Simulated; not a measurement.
# NH+ (doublet): correlated methods under varied settings

What do other methods and options give for NH+ (doublet) at this geometry, and how long do they take?

Computed with an electronic-structure code, Gaussian basis. Level: the settings change from run to run.

21 further runs of the same task are left out: 9 that didn't finish, 12 set aside as unsound or not needed.

### 1 The geometry

The geometry is a PBE0/def2-TZVP stationary point (not a proven minimum) of the parent state, kept for this charge and spin.

2 atoms, charge 1, spin multiplicity 2.

Atoms are counted from 1 here; the program's logs count them from 0.

Bond lengths: N1–H2 1.040 Å.

### 2 HF/pcseg-2

Input file in.yaml:

```yaml
crystal:
  periodic: [false, false, false]
  atoms:
    - {symbol: N, position_ang: [0.000000, 0.000000, 0.000000]}
    - {symbol: H, position_ang: [0.000000, 0.000000, 1.039652]}
basis:
  gaussian: {orbitals: pcseg-2}
total_charge: 1
magnetization: {spin_polarized: true, initial_magnetization: 1}
hamiltonian: {xc: hf}
output: {orbitals: {seedname: orbitals}}
```

Launch:

```bash
$ dft run in.yaml --threads 1 --pin off --events-out ev --progress --plain --max-ram 2393MiB
```

Log:

```text
Functional definition: HF
  name "HF"
  cite "Fock, Z. Phys. 61, 126 (1930) doi:10.1007/BF01340294"
  parent pbe
  exchange = exact_x
  correlation = 0
251 factors; their error is unknown
mean field evaluation 1: about -1482.8825 eV, gradient 9.1e0 eV
mean field evaluation 2: about -1483.2050 eV, gradient 2.0e0 eV
mean field evaluation 4: about -1483.2307 eV, gradient 1.3e-1 eV
mean field evaluation 8: about -1483.2466 eV, gradient 1.2e-4 eV
mean field evaluation 16: about -1483.4689 eV, gradient 3.6e-1 eV
mean field evaluation 32: about -1482.6522 eV, gradient 5.4e0 eV
mean field -1483.47441536 eV, -54.5166792293 hartree, gradient 2.7e-5 eV, S^2 1.233950; 2 other end points of the search recorded, 0 dependent functions left out
reference -1483.47441536 eV, -54.5166792293 hartree; 4, 3 occupied and 40, 41 virtual orbitals, 251 factors
Total energy: -1483.47441536 eV, -54.5166792293 hartree
```

Wall time 0.15 s (1 thread of Arm Neoverse V2, shared host).

From the report: ⟨S²⟩ of the determinant 1.234 (pure doublet: 0.75).

### 3 CASSCF(3,2)/aug-cc-pVDZ

Input file in.yaml:

```yaml
crystal:
  periodic: [false, false, false]
  atoms:
    - {symbol: N, position_ang: [0.000000, 0.000000, 0.000000]}
    - {symbol: H, position_ang: [0.000000, 0.000000, 1.039652]}
basis:
  gaussian: {orbitals: aug-cc-pVDZ}
total_charge: 1
magnetization: {spin_polarized: false, initial_magnetization: 1}
correlation: {active_space: {window: {electrons: 3, orbitals: 2}}}
accuracy: high
```

The command is unchanged.

Log:

```text
Functional definition: HF
  name "HF"
  cite "Fock, Z. Phys. 61, 126 (1930) doi:10.1007/BF01340294"
  parent pbe
  exchange = exact_x
  correlation = 0
539 factors; integrals over basis functions are off by at most 3.3e-9 eV
mean field evaluation 1: about -1482.6398 eV, gradient 9.1e0 eV
mean field evaluation 2: about -1482.6396 eV, gradient 9.1e0 eV
mean field evaluation 4: about -1482.8761 eV, gradient 3.6e-1 eV
mean field evaluation 8: about -1482.8765 eV, gradient 2.0e-5 eV
mean field evaluation 16: about -1482.8765 eV, gradient 2.0e-5 eV
mean field -1482.87650236 eV, -54.4947063318 hartree, gradient 2.4e-8 eV, S^2 0.750000; 2 other end points of the search recorded, 0 dependent functions left out
reference -1482.87650236 eV, -54.4947063318 hartree; 4, 3 occupied and 28, 29 virtual orbitals, 539 factors
state -1482.87650236 eV, -54.4947063318 hartree
Total energy: -1482.87650236 eV, -54.4947063318 hartree
```

Run time: 0.27 s. Hardware: 1 thread of Arm Neoverse V2, shared host.

From the report: 2 determinants; active occupations 2.00, 1.00. With so small a space the active step adds no correlation: the energy is the mean field's.

### 4 MRCISD+Q(3,7)/6-31G*

Input file in.yaml:

```yaml
crystal:
  periodic: [false, false, false]
  atoms:
    - {symbol: N, position_ang: [0.000000, 0.000000, 0.000000]}
    - {symbol: H, position_ang: [0.000000, 0.000000, 1.039652]}
basis:
  gaussian: {orbitals: "6-31G*"}
total_charge: 1
magnetization: {spin_polarized: false, initial_magnetization: 1}
hamiltonian: {pseudopotentials: {relativity: none}}
correlation: {method: fic_mrcisd_q, electrons: valence, active_space: {window: {electrons: 3, orbitals: 7}, states: [{multiplicity: 2, weights: [1, 1, 1, 1]}, {multiplicity: 4, weights: [1]}], root: 2}}
```

Launched as before.

Log, shortened:

```text
Functional definition: HF
  name "HF"
  cite "Fock, Z. Phys. 61, 126 (1930) doi:10.1007/BF01340294"
  parent pbe
[...]
265 factors; integrals over basis functions are off by at most 3.3e-8 eV
[...]
mean field -1482.55018138 eV, -54.4827142573 hartree, gradient 1.5e-6 eV, S^2 0.750000; 2 other end points of the search recorded, 0 dependent functions left out
reference -1482.55018138 eV, -54.4827142573 hartree; 4, 3 occupied and 13, 14 virtual orbitals, 265 factors
state -1483.46120584 eV, -54.5161937885 hartree
state -1483.46120581 eV, -54.5161937875 hartree
state -1480.26114327 eV, -54.3985936580 hartree
state -1480.24805495 eV, -54.3981126712 hartree
contracted CI cycle   1: correlation 0.00000000 eV, 0.0000000000 hartree, residual 1.33e1 eV
contracted CI cycle   2: correlation -2.00957303 eV, -0.0738504467 hartree, residual 2.98e0 eV
[...]
state -1483.69082314 eV, -54.5246320685 hartree
contracted CI cycle   1: correlation 0.00000000 eV, 0.0000000000 hartree, residual 1.31e1 eV
contracted CI cycle   2: correlation -1.93989754 eV, -0.0712899195 hartree, residual 2.44e0 eV
contracted CI cycle   3: correlation -2.01871953 eV, -0.0741865744 hartree, residual 6.39e-1 eV
contracted CI cycle   4: correlation -2.02466048 eV, -0.0744049003 hartree, residual 1.88e-1 eV
contracted CI cycle   5: correlation -2.02510124 eV, -0.0744210981 hartree, residual 4.77e-2 eV
contracted CI cycle   6: correlation -2.02513331 eV, -0.0744222764 hartree, residual 1.42e-2 eV
contracted CI cycle   7: correlation -2.02513640 eV, -0.0744223900 hartree, residual 4.34e-3 eV
contracted CI cycle   8: correlation -2.02513672 eV, -0.0744224019 hartree, residual 1.43e-3 eV
contracted CI cycle   9: correlation -2.02513675 eV, -0.0744224030 hartree, residual 4.08e-4 eV
state -1483.69082314 eV, -54.5246320685 hartree; corrected -1485.77378092 eV, -54.6011793550 hartree
Total energy: -1482.52801717 eV, -54.4818997373 hartree
```

Run time: 2.6 s. Hardware: 1 thread of Arm Neoverse V2, shared host.

From the report: 72 determinants; active occupations (of the averaged states) 1.37, 0.81, 0.81, 0.01, 0.00, 0.00, 0.00.

### 5 CCSDT on UHF/aug-cc-pVDZ

Input file in.yaml:

```yaml
crystal:
  periodic: [false, false, false]
  atoms:
    - {symbol: N, position_ang: [0.000000, 0.000000, 0.000000]}
    - {symbol: H, position_ang: [0.000000, 0.000000, 1.039652]}
basis:
  gaussian: {orbitals: aug-cc-pVDZ}
total_charge: 1
magnetization: {spin_polarized: true, initial_magnetization: 1}
correlation: {method: ccsdt, electrons: outside_noble_gas}
```

Launched as before.

Log, shortened:

```text
Functional definition: HF
  name "HF"
  cite "Fock, Z. Phys. 61, 126 (1930) doi:10.1007/BF01340294"
  parent pbe
[...]
510 factors; integrals over basis functions are off by at most 1.1e-7 eV
[...]
mean field -1483.20212578 eV, -54.5066727720 hartree, gradient 2.6e-6 eV, S^2 1.213799; 10 other end points of the search recorded, 0 dependent functions left out
determinant -1483.20212578 eV, -54.5066727720 hartree, with singles and doubles -1486.01585556 eV, -54.6100754340 hartree
determinant -1481.61306042 eV, -54.4482756970 hartree, with singles and doubles -1485.02025976 eV, -54.5734879633 hartree
determinant -1481.60464351 eV, -54.4479663813 hartree, with singles and doubles -1484.90753987 eV, -54.5693455838 hartree
determinant -1482.99733288 eV, -54.4991467718 hartree, with singles and doubles -1486.10008914 eV, -54.6131709611 hartree
1 core orbitals not correlated: weight in the atoms' cores, before any rotation towards them, 1.000 or more for the frozen orbitals, at most 0.000 for the correlated occupied ones
reference -1483.20212578 eV, -54.5066727720 hartree; 3, 2 occupied and 28, 29 virtual orbitals, 510 factors
second order -2.10061119 eV of doubles, -0.00000000 eV of singles
cycle   1  -2.52612957 eV  change   -4.3e-1 eV  update   4.7e-2
[...]
cycle  32  -2.96982244 eV  change    3.0e-8 eV  update   6.4e-8
Total energy: -1486.17194823 eV, -54.6158117338 hartree
```

Run time: 5.5 s. Hardware: 1 thread of Arm Neoverse V2, shared host.

From the report: ⟨S²⟩ of the determinant 1.214 (pure doublet: 0.75); correlation -2.9698 eV; T1 0.180; largest double amplitude 0.14.

### 6 The runs in one table

Where basis and cores are those of an earlier FCI/aug-cc-pVDZ run (-1486.1749 eV), and the state is the same kind, the miss against it is given.

| level | correlated | functions | energy (eV) | from FCI (meV) | time |
| --- | --- | --- | --- | --- | --- |
| HF/pcseg-2 |  | 44 | -1483.4744 |  | 0.15 s |
| CASSCF(3,2)/aug-cc-pVDZ |  | 32 | -1482.8765 | 3298.4 | 0.27 s |
| MRCISD+Q(3,7)/6-31G* (excited root 2 of an average) | valence | 17 | -1482.5280 |  | 2.6 s |
| CCSDT on UHF/aug-cc-pVDZ | outside noble gas | 32 | -1486.1719 | 2.9 | 5.5 s |

### 7 Results

| quantity | value |
| --- | --- |
| runs | 4 |
| quickest | HF/pcseg-2, 0.15 s |
| slowest | CCSDT on UHF/aug-cc-pVDZ, 5.5 s |

**Reading.** Total energies in different bases, with other cores or another treatment of relativity can't be set against each other. CCSDT on UHF/aug-cc-pVDZ took 37 times as long as HF/pcseg-2; the jobs differ in more than the method. Hartree-Fock, CASSCF and CASCI lack dynamic correlation by design.
